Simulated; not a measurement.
SiO₂ (rutile, space group No. 136), PBEsol in a plane-wave PAW code, all energies at zero smearing, with the estimated change up to a 700 eV cutoff added, with one set of potentials and settings (totals compare only within such a set). Cell of 6 atoms (2 Si, 4 O): -3492.863 eV.

```
element                            reference phase  E (eV/atom)
-------  -----------------------------------------  -----------
Si                      Fd-3m, 2 atoms in the cell    -621.4938
O        C2/m, 4 atoms in the cell, spin-polarised    -558.3609
```

Formation energy per atom, worked out: (-3492.863 − 2×(-621.4938) − 4×(-558.3609))/6 = -2.739 eV/atom (-264 kJ per mol of atoms), at 0 K, without zero-point energy or fitted corrections.

Measured, for comparison: ΔH_f (eV/atom) -3.03 [room temperature; 298 K; as given in Tim J B Holland, Eleanor C R Green, Roger Powell, Journal of Petrology (2018), doi:10.1093/petrology/egy048] against -2.74. The calculation is for a static lattice.

Space group P4_2/mnm (rutile). This is a known high-pressure phase of the composition, computed here at zero pressure and temperature. The PBEsol relaxation kept the symmetry of its start; whether a distortion lowers the energy is not shown. The references are the lowest solids computed at this level, not always the standard phases (solids in place of the gases).

Potentials: the earlier of the program's two PAW sets. The files were generated under PBE; for other functionals the program regenerates the frozen cores, and for LDA and PBEsol the local potential too.
